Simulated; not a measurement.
With the unnamed program at the LDA level (PAW), CdS in the zinc blende structure (F-43m) relaxes to a = 5.757 Å. S has 4 nearest neighbours from 2.49 Å (tetrahedral); Cd has 4 nearest neighbours from 2.49 Å (tetrahedral). Against the elements it lies at -0.63 eV/atom, with no fitted shifts.

The Kohn–Sham gap is 0.95 eV (direct). The valence maximum lies at Γ and the conduction minimum at Γ. The electron mass is 0.11 mₑ (isotropic).

An equation-of-state fit gives a bulk modulus of 68.0 GPa. The relaxed-ion elastic constants in GPa are C11 = 81.7, C12 = 61.3, C44 = 27.8. The elastic constants imply a Debye temperature near 224 K. Perturbation theory gives ε∞ = 6.63. Letting the ions move raises it to ε0 = 9.79. Born charges are S -2.13, Cd +2.13 e. The phonon dispersion is stable (no imaginary branch). Without the LO–TO term the highest mode at Γ lies at 244 cm⁻¹.

Measured, for comparison: gap (eV) 2.48 [0 K or low temperature; 4 K; as given in arXiv:1206.3780] against 0.95 (no spin–orbit coupling); a (Å) 5.832 [room temperature; as given in arXiv:1206.3780] against 5.757. The calculation is for a static lattice.

The cell was relaxed with LDA under the symmetry of its start. The references are the lowest solids computed at this level, not always the standard phases. Spin–orbit coupling is left out wherever it is not named.

Potentials: the later of the program's two PAW sets.
